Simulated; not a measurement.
With the unnamed program at the PBE level (PAW), ZrSe₂ in the CdI2 type structure (P-3m1) relaxes to a = 3.801 Å, c = 6.890 Å. Zr has 6 nearest neighbours from 2.70 Å (octahedral); Se has 3 nearest neighbours from 2.70 Å (trigonal pyramidal). Its formation energy from the elements is -1.36 eV/atom, with no fitted shifts.

The Kohn–Sham gap is 0.42 eV (indirect). The valence maximum lies at Γ and the conduction minimum at L (3 equivalent valleys). Electrons at the band edge weigh 0.21, 1.1, 3.0 mₑ (principal values).

Measured, for comparison: gap (eV) 1.18 [fundamental, indirect; temperature not stated; sources disagree; as given in Miłosz Rybak, Tomasz Woźniak, Magdalena Birowska et al., Nanomaterials (2022), arXiv:2210.12074] against 0.42 (no spin–orbit coupling); a (Å) 3.770 [temperature not stated; as given in Torbjörn Björkman, The Journal of Chemical Physics (2014), arXiv:1406.2436] against 3.801; c (Å) 6.122 [temperature not stated; as given in Torbjörn Björkman, The Journal of Chemical Physics (2014), arXiv:1406.2436] against 6.890. The calculation is for a static lattice.

Symmetry was held in the PBE relaxation. The run is not spin-polarised. A crystal of weakly bound layers computed without a dispersion correction: the cell and the soft elastic constants depend strongly on that. The references are the lowest solids computed at this level, not always the standard phases. Scalar-relativistic: spin–orbit coupling is off unless named, which matters more the heavier the elements.

Potentials: the later of the program's two PAW sets.
